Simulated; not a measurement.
Chalcopyrite AgInTe2 was calculated with r²SCAN+rVV10 (plane waves, PAW).

Run with plane-wave cutoff 560 eV, 8×8×8 k mesh, Fermi–Dirac smearing 0.01 eV, no spin polarisation, scalar-relativistic PAW data made under PBE.

Cell (relaxed at this level):

AgInTe$_{2}$ has the tetragonal space group I-42d (No. 122), the chalcopyrite structure, Pearson symbol tI16. Cell: a = 6.476 Å, b = 6.476 Å, c = 12.764 Å, α = 90.00°, β = 90.00°, γ = 90.00°. In on 4b sees 4 Te at 2.807 Å (tetrahedral). Ag on 4a has 4 Te at 2.775 Å (tetrahedral). Te on 8d is coordinated by 2 Ag at 2.775 Å and 2 In at 2.807 Å (tetrahedral). (Neighbours: up to the widest gap in distance over summed covalent radii, below 1.35, at either atom; cation-cation and far metal-metal contacts left out.)
(The calculation used a cell of 8 atoms; values per cell refer to that cell.)

Problem. What does this level give for the band gap?

Solution. 
- band gap = 0.56 eV (on the SCF k mesh)

Measured, for comparison: band gap 1.04 eV (temperature not stated, no zero-point or thermal correction, direct or pseudo-direct at Γ; as tabulated in Ghosh et al. (2024), arXiv:2401.16805).

Spin–orbit coupling is not included; with these elements it can move the gap by several tenths of an eV or more.

Static lattice: no zero-point or thermal effects.

The result took very roughly 22 core-minutes.
